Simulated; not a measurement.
# BO (quartet): PBE, BLYP, r2SCAN, B97M-V, PBE0, B3LYP over vertical spin and charge gaps, def2-QZVPP

How well do these functionals follow the top wave-function level for BO (quartet) over vertical spin and charge gaps?

Computed with an electronic-structure code, Gaussian basis. Level: def2-QZVPP, all electrons in the functionals.

Plan: PBE, BLYP, r2SCAN, B97M-V, PBE0, B3LYP, at charge 0, quartet; charge 0, doublet; charge 0, sextet; charge 1, triplet; charge 1, quintet.

## 1. The geometry

The geometry is a PBE0/def2-TZVP stationary point (not a proven minimum).

2 atoms, charge 0, spin multiplicity 4.

Atoms are counted from 1 here; the program's logs count them from 0.

Bond lengths: B1–O2 1.403 Å.

Coordinates:

```
B     0.0000    0.0000    0.0000
O     0.0000    0.0000    1.4032
```

No dispersion term is added; B97M-V holds VV10 nonlocal correlation. B3LYP takes the VWN-RPA correlation.

The geometry shown and the zero of energy belong to the point charge 0, quartet. The yardstick, UCCSD(T), and other wave-function levels (R restricted, U unrestricted, valence and pair active spaces) come from earlier runs.

## 2. PBE, charge 0, quartet

Contents of in.yaml:

```yaml
crystal:
  periodic: [false, false, false]
  atoms:
    - {symbol: B, position_ang: [0.000000, 0.000000, 0.000000]}
    - {symbol: O, position_ang: [0.000000, 0.000000, 1.403204]}
basis:
  gaussian: {orbitals: "def2-QZVPP.json"}
magnetization: {spin_polarized: true, initial_magnetization: 3}
hamiltonian: {xc: {name: PBE}}
output: {orbitals: {seedname: orbitals}}
```

Command:

```sh
$ dft run in.yaml --threads 1 --pin off --events-out ev --progress --plain --max-ram 2393MiB
```

The program printed, cut to the lines that bear on the results:

```text
Functional definition: PBE
  name "PBE"
  cite "Perdew, Burke & Ernzerhof, Phys. Rev. Lett. 77, 3865 (1996) doi:10.1103/PhysRevLett.77.3865"
  parent pbe
[...]
371 factors; their error is unknown
[...]
mean field -2714.13983402 eV, -99.7427991903 hartree, gradient 1.4e-5 eV, S^2 3.753743; 9 other end points of the search recorded, 0 dependent functions left out
reference -2714.13987403 eV, -99.7428006606 hartree; 8, 5 occupied and 106, 109 virtual orbitals, 371 factors
Total energy: -2714.13987403 eV, -99.7428006606 hartree
```

Wall time 5.5 s (1 thread of Arm Neoverse V2, shared host).

From the report: ⟨S²⟩ of the determinant 3.754 (pure quartet: 3.75).

## 3. PBE, charge 0, doublet

Changes to in.yaml since step 2:

```diff
@@ -7,3 +7,3 @@
   gaussian: {orbitals: "def2-QZVPP.json"}
-magnetization: {spin_polarized: true, initial_magnetization: 3}
+magnetization: {spin_polarized: true, initial_magnetization: 1}
 hamiltonian: {xc: {name: PBE}}
```

The command is unchanged.

The program printed, cut to the lines that bear on the results:

```text
Functional definition: PBE
  name "PBE"
  cite "Perdew, Burke & Ernzerhof, Phys. Rev. Lett. 77, 3865 (1996) doi:10.1103/PhysRevLett.77.3865"
  parent pbe
[...]
371 factors; their error is unknown
[...]
mean field -2718.95695925 eV, -99.9198252773 hartree, gradient 4.1e-5 eV, S^2 0.763516; 0 other end points of the search recorded, 0 dependent functions left out
reference -2718.95699466 eV, -99.9198265784 hartree; 7, 6 occupied and 107, 108 virtual orbitals, 371 factors
Total energy: -2718.95699466 eV, -99.9198265784 hartree
```

Wall time 1.2 s (1 thread of Arm Neoverse V2, shared host).

From the report: ⟨S²⟩ of the determinant 0.764 (pure doublet: 0.75).

From charge 0, quartet: -464.8 kJ/mol.

## 4. PBE, charge 0, sextet

Changes to in.yaml since step 3:

```diff
@@ -7,3 +7,3 @@
   gaussian: {orbitals: "def2-QZVPP.json"}
-magnetization: {spin_polarized: true, initial_magnetization: 1}
+magnetization: {spin_polarized: true, initial_magnetization: 5}
 hamiltonian: {xc: {name: PBE}}
```

Same command.

The program printed, cut to the lines that bear on the results:

```text
Functional definition: PBE
  name "PBE"
  cite "Perdew, Burke & Ernzerhof, Phys. Rev. Lett. 77, 3865 (1996) doi:10.1103/PhysRevLett.77.3865"
  parent pbe
[...]
371 factors; their error is unknown
[...]
mean field -2707.33360932 eV, -99.4926750460 hartree, gradient 2.6e-5 eV, S^2 8.752983; 0 other end points of the search recorded, 0 dependent functions left out
reference -2707.33364726 eV, -99.4926764403 hartree; 9, 4 occupied and 105, 110 virtual orbitals, 371 factors
Total energy: -2707.33364726 eV, -99.4926764403 hartree
```

It took 1.1 s on 1 thread of Arm Neoverse V2, shared host.

From the report: ⟨S²⟩ of the determinant 8.753 (pure sextet: 8.75).

From charge 0, quartet: +656.7 kJ/mol.

## 5. PBE, charge 1, triplet

Changes to in.yaml since step 4:

```diff
@@ -7,3 +7,4 @@
   gaussian: {orbitals: "def2-QZVPP.json"}
-magnetization: {spin_polarized: true, initial_magnetization: 5}
+total_charge: 1
+magnetization: {spin_polarized: true, initial_magnetization: 2}
 hamiltonian: {xc: {name: PBE}}
```

Launched as before.

The program printed, cut to the lines that bear on the results:

```text
Functional definition: PBE
  name "PBE"
  cite "Perdew, Burke & Ernzerhof, Phys. Rev. Lett. 77, 3865 (1996) doi:10.1103/PhysRevLett.77.3865"
  parent pbe
[...]
371 factors; their error is unknown
[...]
mean field -2706.17598957 eV, -99.4501333048 hartree, gradient 1.5e-5 eV, S^2 2.002647; 1 other end points of the search recorded, 0 dependent functions left out
reference -2706.17602073 eV, -99.4501344499 hartree; 7, 5 occupied and 107, 109 virtual orbitals, 371 factors
Total energy: -2706.17602073 eV, -99.4501344499 hartree
```

Run time: 1.7 s. Hardware: 1 thread of Arm Neoverse V2, shared host.

From the report: ⟨S²⟩ of the determinant 2.003 (pure triplet: 2.00).

From charge 0, quartet: +768.4 kJ/mol.

## 6. PBE, charge 1, quintet

Changes to in.yaml since step 5:

```diff
@@ -8,3 +8,3 @@
 total_charge: 1
-magnetization: {spin_polarized: true, initial_magnetization: 2}
+magnetization: {spin_polarized: true, initial_magnetization: 4}
 hamiltonian: {xc: {name: PBE}}
```

Launched as before.

The program printed, cut to the lines that bear on the results:

```text
Functional definition: PBE
  name "PBE"
  cite "Perdew, Burke & Ernzerhof, Phys. Rev. Lett. 77, 3865 (1996) doi:10.1103/PhysRevLett.77.3865"
  parent pbe
[...]
371 factors; their error is unknown
[...]
mean field -2699.82581835 eV, -99.2167688168 hartree, gradient 3.2e-5 eV, S^2 6.002796; 2 other end points of the search recorded, 0 dependent functions left out
reference -2699.82585836 eV, -99.2167702872 hartree; 8, 4 occupied and 106, 110 virtual orbitals, 371 factors
Total energy: -2699.82585836 eV, -99.2167702872 hartree
```

Wall time 1.6 s (1 thread of Arm Neoverse V2, shared host).

From the report: ⟨S²⟩ of the determinant 6.003 (pure quintet: 6.00).

From charge 0, quartet: +1381.1 kJ/mol.

## 7. BLYP, charge 0, quartet

Contents of in.yaml:

```yaml
crystal:
  periodic: [false, false, false]
  atoms:
    - {symbol: B, position_ang: [0.000000, 0.000000, 0.000000]}
    - {symbol: O, position_ang: [0.000000, 0.000000, 1.403204]}
basis:
  gaussian: {orbitals: "def2-QZVPP.json"}
magnetization: {spin_polarized: true, initial_magnetization: 3}
hamiltonian: {xc: {name: BLYP}}
```

The command is unchanged.

The program printed, cut to the lines that bear on the results:

```text
Functional definition: BLYP
  name "BLYP"
  cite "Becke, Phys. Rev. A 38, 3098 (1988) doi:10.1103/PhysRevA.38.3098"
  cite "Lee, Yang & Parr, Phys. Rev. B 37, 785 (1988) doi:10.1103/PhysRevB.37.785"
[...]
371 factors; their error is unknown
[...]
mean field -2716.96040641 eV, -99.8464533136 hartree, gradient 6.8e-6 eV, S^2 3.752681; 7 other end points of the search recorded, 0 dependent functions left out
reference -2716.96065452 eV, -99.8464624316 hartree; 8, 5 occupied and 106, 109 virtual orbitals, 371 factors
Total energy: -2716.96065452 eV, -99.8464624316 hartree
```

Wall time 6.5 s (1 thread of Arm Neoverse V2, shared host).

From the report: ⟨S²⟩ of the determinant 3.753 (pure quartet: 3.75).

## 8. BLYP, charge 0, doublet

Changes to in.yaml since step 7:

```diff
@@ -7,3 +7,3 @@
   gaussian: {orbitals: "def2-QZVPP.json"}
-magnetization: {spin_polarized: true, initial_magnetization: 3}
+magnetization: {spin_polarized: true, initial_magnetization: 1}
 hamiltonian: {xc: {name: BLYP}}
```

Same command.

The program printed, cut to the lines that bear on the results:

```text
Functional definition: BLYP
  name "BLYP"
  cite "Becke, Phys. Rev. A 38, 3098 (1988) doi:10.1103/PhysRevA.38.3098"
  cite "Lee, Yang & Parr, Phys. Rev. B 37, 785 (1988) doi:10.1103/PhysRevB.37.785"
[...]
371 factors; their error is unknown
[...]
mean field -2721.89172355 eV, -100.0276758760 hartree, gradient 3.1e-5 eV, S^2 0.757713; 0 other end points of the search recorded, 0 dependent functions left out
reference -2721.89197162 eV, -100.0276849925 hartree; 7, 6 occupied and 107, 108 virtual orbitals, 371 factors
Total energy: -2721.89197162 eV, -100.0276849925 hartree
```

Wall time 1.5 s (1 thread of Arm Neoverse V2, shared host).

From the report: ⟨S²⟩ of the determinant 0.758 (pure doublet: 0.75).

From charge 0, quartet: -475.8 kJ/mol.

## 9. BLYP, charge 0, sextet

Changes to in.yaml since step 8:

```diff
@@ -7,3 +7,3 @@
   gaussian: {orbitals: "def2-QZVPP.json"}
-magnetization: {spin_polarized: true, initial_magnetization: 1}
+magnetization: {spin_polarized: true, initial_magnetization: 5}
 hamiltonian: {xc: {name: BLYP}}
```

The command is unchanged.

The program printed, cut to the lines that bear on the results:

```text
Functional definition: BLYP
  name "BLYP"
  cite "Becke, Phys. Rev. A 38, 3098 (1988) doi:10.1103/PhysRevA.38.3098"
  cite "Lee, Yang & Parr, Phys. Rev. B 37, 785 (1988) doi:10.1103/PhysRevB.37.785"
[...]
371 factors; their error is unknown
[...]
mean field -2709.87036018 eV, -99.5858989207 hartree, gradient 3.0e-5 eV, S^2 8.752898; 0 other end points of the search recorded, 0 dependent functions left out
reference -2709.87060154 eV, -99.5859077903 hartree; 9, 4 occupied and 105, 110 virtual orbitals, 371 factors
Total energy: -2709.87060154 eV, -99.5859077903 hartree
```

It took 1.2 s on 1 thread of Arm Neoverse V2, shared host.

From the report: ⟨S²⟩ of the determinant 8.753 (pure sextet: 8.75).

From charge 0, quartet: +684.1 kJ/mol.

## 10. BLYP, charge 1, triplet

Changes to in.yaml since step 9:

```diff
@@ -7,3 +7,4 @@
   gaussian: {orbitals: "def2-QZVPP.json"}
-magnetization: {spin_polarized: true, initial_magnetization: 5}
+total_charge: 1
+magnetization: {spin_polarized: true, initial_magnetization: 2}
 hamiltonian: {xc: {name: BLYP}}
```

Same command.

The program printed, cut to the lines that bear on the results:

```text
Functional definition: BLYP
  name "BLYP"
  cite "Becke, Phys. Rev. A 38, 3098 (1988) doi:10.1103/PhysRevA.38.3098"
  cite "Lee, Yang & Parr, Phys. Rev. B 37, 785 (1988) doi:10.1103/PhysRevB.37.785"
[...]
371 factors; their error is unknown
[...]
mean field -2709.20813179 eV, -99.5615624762 hartree, gradient 6.4e-5 eV, S^2 2.002170; 1 other end points of the search recorded, 0 dependent functions left out
reference -2709.20835492 eV, -99.5615706758 hartree; 7, 5 occupied and 107, 109 virtual orbitals, 371 factors
Total energy: -2709.20835492 eV, -99.5615706758 hartree
```

Run time: 1.8 s. Hardware: 1 thread of Arm Neoverse V2, shared host.

From the report: ⟨S²⟩ of the determinant 2.002 (pure triplet: 2.00).

From charge 0, quartet: +748.0 kJ/mol.

## 11. BLYP, charge 1, quintet

Changes to in.yaml since step 10:

```diff
@@ -8,3 +8,3 @@
 total_charge: 1
-magnetization: {spin_polarized: true, initial_magnetization: 2}
+magnetization: {spin_polarized: true, initial_magnetization: 4}
 hamiltonian: {xc: {name: BLYP}}
```

Launched as before.

The program printed, cut to the lines that bear on the results:

```text
Functional definition: BLYP
  name "BLYP"
  cite "Becke, Phys. Rev. A 38, 3098 (1988) doi:10.1103/PhysRevA.38.3098"
  cite "Lee, Yang & Parr, Phys. Rev. B 37, 785 (1988) doi:10.1103/PhysRevB.37.785"
[...]
371 factors; their error is unknown
[...]
mean field -2702.68617713 eV, -99.3218850631 hartree, gradient 3.4e-5 eV, S^2 6.002761; 2 other end points of the search recorded, 0 dependent functions left out
reference -2702.68642157 eV, -99.3218940460 hartree; 8, 4 occupied and 106, 110 virtual orbitals, 371 factors
Total energy: -2702.68642157 eV, -99.3218940460 hartree
```

It took 1.8 s on 1 thread of Arm Neoverse V2, shared host.

From the report: ⟨S²⟩ of the determinant 6.003 (pure quintet: 6.00).

From charge 0, quartet: +1377.3 kJ/mol.

## 12. r2SCAN, charge 0, quartet

Contents of in.yaml:

```yaml
crystal:
  periodic: [false, false, false]
  atoms:
    - {symbol: B, position_ang: [0.000000, 0.000000, 0.000000]}
    - {symbol: O, position_ang: [0.000000, 0.000000, 1.403204]}
basis:
  gaussian: {orbitals: "def2-QZVPP.json"}
magnetization: {spin_polarized: true, initial_magnetization: 3}
hamiltonian: {xc: {name: r2SCAN}}
```

Launched as before.

The program printed, cut to the lines that bear on the results:

```text
Functional definition: r2SCAN
  name "r2SCAN"
  cite "Furness, Kaplan, Ning, Perdew & Sun, J. Phys. Chem. Lett. 11, 8208 (2020) doi:10.1021/acs.jpclett.0c02405"
  cite "Furness, Kaplan, Ning, Perdew & Sun, J. Phys. Chem. Lett. 11, 9248 (2020) doi:10.1021/acs.jpclett.0c03077"
  parent r2scan
[...]
371 factors; their error is unknown
[...]
mean field -2716.20018206 eV, -99.8185155842 hartree, gradient 2.1e-5 eV, S^2 3.755711; 5 other end points of the search recorded, 0 dependent functions left out
reference -2716.20019810 eV, -99.8185161735 hartree; 8, 5 occupied and 106, 109 virtual orbitals, 371 factors
Total energy: -2716.20019810 eV, -99.8185161735 hartree
```

It took 11 s on 1 thread of Arm Neoverse V2, shared host.

From the report: ⟨S²⟩ of the determinant 3.756 (pure quartet: 3.75).

## 13. r2SCAN, charge 0, doublet

Changes to in.yaml since step 12:

```diff
@@ -7,3 +7,3 @@
   gaussian: {orbitals: "def2-QZVPP.json"}
-magnetization: {spin_polarized: true, initial_magnetization: 3}
+magnetization: {spin_polarized: true, initial_magnetization: 1}
 hamiltonian: {xc: {name: r2SCAN}}
```

Launched as before.

The program printed, cut to the lines that bear on the results:

```text
Functional definition: r2SCAN
  name "r2SCAN"
  cite "Furness, Kaplan, Ning, Perdew & Sun, J. Phys. Chem. Lett. 11, 8208 (2020) doi:10.1021/acs.jpclett.0c02405"
  cite "Furness, Kaplan, Ning, Perdew & Sun, J. Phys. Chem. Lett. 11, 9248 (2020) doi:10.1021/acs.jpclett.0c03077"
  parent r2scan
[...]
371 factors; their error is unknown
[...]
mean field -2720.58402098 eV, -99.9796186928 hartree, gradient 2.5e-5 eV, S^2 0.774758; 0 other end points of the search recorded, 0 dependent functions left out
reference -2720.58403401 eV, -99.9796191716 hartree; 7, 6 occupied and 107, 108 virtual orbitals, 371 factors
Total energy: -2720.58403401 eV, -99.9796191716 hartree
```

Run time: 2.7 s. Hardware: 1 thread of Arm Neoverse V2, shared host.

From the report: ⟨S²⟩ of the determinant 0.775 (pure doublet: 0.75).

From charge 0, quartet: -423.0 kJ/mol.

## 14. r2SCAN, charge 0, sextet

Changes to in.yaml since step 13:

```diff
@@ -7,3 +7,3 @@
   gaussian: {orbitals: "def2-QZVPP.json"}
-magnetization: {spin_polarized: true, initial_magnetization: 1}
+magnetization: {spin_polarized: true, initial_magnetization: 5}
 hamiltonian: {xc: {name: r2SCAN}}
```

The command is unchanged.

The program printed, cut to the lines that bear on the results:

```text
Functional definition: r2SCAN
  name "r2SCAN"
  cite "Furness, Kaplan, Ning, Perdew & Sun, J. Phys. Chem. Lett. 11, 8208 (2020) doi:10.1021/acs.jpclett.0c02405"
  cite "Furness, Kaplan, Ning, Perdew & Sun, J. Phys. Chem. Lett. 11, 9248 (2020) doi:10.1021/acs.jpclett.0c03077"
  parent r2scan
[...]
371 factors; their error is unknown
[...]
mean field -2709.65865185 eV, -99.5781187828 hartree, gradient 6.0e-5 eV, S^2 8.755699; 0 other end points of the search recorded, 0 dependent functions left out
reference -2709.65866797 eV, -99.5781193754 hartree; 9, 4 occupied and 105, 110 virtual orbitals, 371 factors
Total energy: -2709.65866797 eV, -99.5781193754 hartree
```

It took 2.5 s on 1 thread of Arm Neoverse V2, shared host.

From the report: ⟨S²⟩ of the determinant 8.756 (pure sextet: 8.75).

From charge 0, quartet: +631.2 kJ/mol.

## 15. r2SCAN, charge 1, triplet

Changes to in.yaml since step 14:

```diff
@@ -7,3 +7,4 @@
   gaussian: {orbitals: "def2-QZVPP.json"}
-magnetization: {spin_polarized: true, initial_magnetization: 5}
+total_charge: 1
+magnetization: {spin_polarized: true, initial_magnetization: 2}
 hamiltonian: {xc: {name: r2SCAN}}
```

The command is unchanged.

The program printed, cut to the lines that bear on the results:

```text
Functional definition: r2SCAN
  name "r2SCAN"
  cite "Furness, Kaplan, Ning, Perdew & Sun, J. Phys. Chem. Lett. 11, 8208 (2020) doi:10.1021/acs.jpclett.0c02405"
  cite "Furness, Kaplan, Ning, Perdew & Sun, J. Phys. Chem. Lett. 11, 9248 (2020) doi:10.1021/acs.jpclett.0c03077"
  parent r2scan
[...]
371 factors; their error is unknown
[...]
mean field -2708.10273225 eV, -99.5209397924 hartree, gradient 5.9e-5 eV, S^2 2.004779; 0 other end points of the search recorded, 0 dependent functions left out
reference -2708.10274152 eV, -99.5209401331 hartree; 7, 5 occupied and 107, 109 virtual orbitals, 371 factors
Total energy: -2708.10274152 eV, -99.5209401331 hartree
```

Wall time 2.6 s (1 thread of Arm Neoverse V2, shared host).

From the report: ⟨S²⟩ of the determinant 2.005 (pure triplet: 2.00).

From charge 0, quartet: +781.3 kJ/mol.

## 16. r2SCAN, charge 1, quintet

Changes to in.yaml since step 15:

```diff
@@ -8,3 +8,3 @@
 total_charge: 1
-magnetization: {spin_polarized: true, initial_magnetization: 2}
+magnetization: {spin_polarized: true, initial_magnetization: 4}
 hamiltonian: {xc: {name: r2SCAN}}
```

Same command.

The program printed, cut to the lines that bear on the results:

```text
Functional definition: r2SCAN
  name "r2SCAN"
  cite "Furness, Kaplan, Ning, Perdew & Sun, J. Phys. Chem. Lett. 11, 8208 (2020) doi:10.1021/acs.jpclett.0c02405"
  cite "Furness, Kaplan, Ning, Perdew & Sun, J. Phys. Chem. Lett. 11, 9248 (2020) doi:10.1021/acs.jpclett.0c03077"
  parent r2scan
[...]
371 factors; their error is unknown
[...]
mean field -2702.09934605 eV, -99.3003194187 hartree, gradient 2.1e-5 eV, S^2 6.005382; 2 other end points of the search recorded, 0 dependent functions left out
reference -2702.09935844 eV, -99.3003198739 hartree; 8, 4 occupied and 106, 110 virtual orbitals, 371 factors
Total energy: -2702.09935844 eV, -99.3003198739 hartree
```

Run time: 3.2 s. Hardware: 1 thread of Arm Neoverse V2, shared host.

From the report: ⟨S²⟩ of the determinant 6.005 (pure quintet: 6.00).

From charge 0, quartet: +1360.5 kJ/mol.

## 17. B97M-V, charge 0, quartet

Contents of in.yaml:

```yaml
crystal:
  periodic: [false, false, false]
  atoms:
    - {symbol: B, position_ang: [0.000000, 0.000000, 0.000000]}
    - {symbol: O, position_ang: [0.000000, 0.000000, 1.403204]}
basis:
  gaussian: {orbitals: "def2-QZVPP.json"}
magnetization: {spin_polarized: true, initial_magnetization: 3}
hamiltonian: {xc: {name: B97M-V}}
```

Same command.

The program printed, cut to the lines that bear on the results:

```text
Functional definition: B97M-V
  name "B97M-V"
  cite "Mardirossian & Head-Gordon, J. Chem. Phys. 142, 074111 (2015) doi:10.1063/1.4907719"
  cite "Becke, J. Chem. Phys. 107, 8554 (1997) doi:10.1063/1.475007"
  cite "Vydrov & Van Voorhis, J. Chem. Phys. 133, 244103 (2010) doi:10.1063/1.3521275"
  # Of w^i u^j: cxij and so on, Table III.
[...]
  gx(w, u) = cx00 + cx01*u + cx02*u^2 + (cx10 + cx11*u)*w
[...]
  gos(w, u) = cos00 + cos01*u + cos03*u^3 + cos10*w + cos32*w^3*u^2
[...]
      + integral(e_c_pw_mod_opposite_spin*gos(b97_w_opposite, b97_u_opposite)) + vv10(b, c)
371 factors; their error is unknown
[...]
mean field -2716.88645197 eV, -99.8437355381 hartree, gradient 2.7e-5 eV, S^2 3.755670; 4 other end points of the search recorded, 0 dependent functions left out
reference -2716.88650793 eV, -99.8437375948 hartree; 8, 5 occupied and 106, 109 virtual orbitals, 371 factors
Total energy: -2716.88650793 eV, -99.8437375948 hartree
```

It took 8.5 s on 1 thread of Arm Neoverse V2, shared host.

From the report: ⟨S²⟩ of the determinant 3.756 (pure quartet: 3.75).

## 18. B97M-V, charge 0, doublet

Changes to in.yaml since step 17:

```diff
@@ -7,3 +7,3 @@
   gaussian: {orbitals: "def2-QZVPP.json"}
-magnetization: {spin_polarized: true, initial_magnetization: 3}
+magnetization: {spin_polarized: true, initial_magnetization: 1}
 hamiltonian: {xc: {name: B97M-V}}
```

Launched as before.

The program printed, cut to the lines that bear on the results:

```text
Functional definition: B97M-V
  name "B97M-V"
  cite "Mardirossian & Head-Gordon, J. Chem. Phys. 142, 074111 (2015) doi:10.1063/1.4907719"
  cite "Becke, J. Chem. Phys. 107, 8554 (1997) doi:10.1063/1.475007"
  cite "Vydrov & Van Voorhis, J. Chem. Phys. 133, 244103 (2010) doi:10.1063/1.3521275"
  # Of w^i u^j: cxij and so on, Table III.
[...]
  gx(w, u) = cx00 + cx01*u + cx02*u^2 + (cx10 + cx11*u)*w
[...]
  gos(w, u) = cos00 + cos01*u + cos03*u^3 + cos10*w + cos32*w^3*u^2
[...]
      + integral(e_c_pw_mod_opposite_spin*gos(b97_w_opposite, b97_u_opposite)) + vv10(b, c)
371 factors; their error is unknown
[...]
mean field -2721.44764164 eV, -100.0113561670 hartree, gradient 1.6e-5 eV, S^2 0.770470; 0 other end points of the search recorded, 0 dependent functions left out
reference -2721.44769161 eV, -100.0113580032 hartree; 7, 6 occupied and 107, 108 virtual orbitals, 371 factors
Total energy: -2721.44769161 eV, -100.0113580032 hartree
```

Run time: 4 s. Hardware: 1 thread of Arm Neoverse V2, shared host.

From the report: ⟨S²⟩ of the determinant 0.770 (pure doublet: 0.75).

From charge 0, quartet: -440.1 kJ/mol.

(Part 1 of 2 ends here.)
